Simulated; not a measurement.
**Ladder of methods for the bulk modulus of tetradymite Bi2Te3**

Reference value: 37 GPa (measured, temperature not stated, no zero-point or thermal correction, sources range from 32.5 to 39.5; as tabulated in Toher et al. (2017), arXiv:1611.05714).

| level (code) | value (GPa) | cell (Å³/atom) |
|---|---|---|
| LDA | 40.8 | 32.68 |
| PBE | 10.9 | 36.66 |
| PBEsol | 33.5 | 33.59 |
| r²SCAN | (withheld) | 36.45 |

**Question.** Complete the blanks.

**Answer.** 
- r²SCAN, value (GPa): 16.4

Differences against the reference: LDA +10.3 %, PBE -71 %, PBEsol -9.5 %, r²SCAN -56 %.

The reference's temperature isn't stated, so close values are not ranked against it. Off by more than 30 % (a bound picked here): PBE (-71 %), r²SCAN (-56 %). All four levels were run in the same layered tetradymite structure. PBE and r²SCAN, here without a dispersion term, bind its layers too weakly, and so give the largest cells and the softest crystal.

The measured value isn't corrected to a static lattice, so vibrations enter the comparison. A static lattice is as a rule stiffer than a warm one, by over a tenth in soft solids.  Density-functional levels without +SOC have no spin–orbit coupling. LDA, PBE, PBEsol, r²SCAN: the cell comes from a level without a dispersion term, which matters for the spacing of layers, chains or molecules. Each level is taken at its own relaxed cell. Cutoffs differ between the levels. The program's density-functional and Hartree–Fock values are scalar-relativistic unless marked +SOC, with PAW data made under PBE.

Differences are worked out from the printed values.
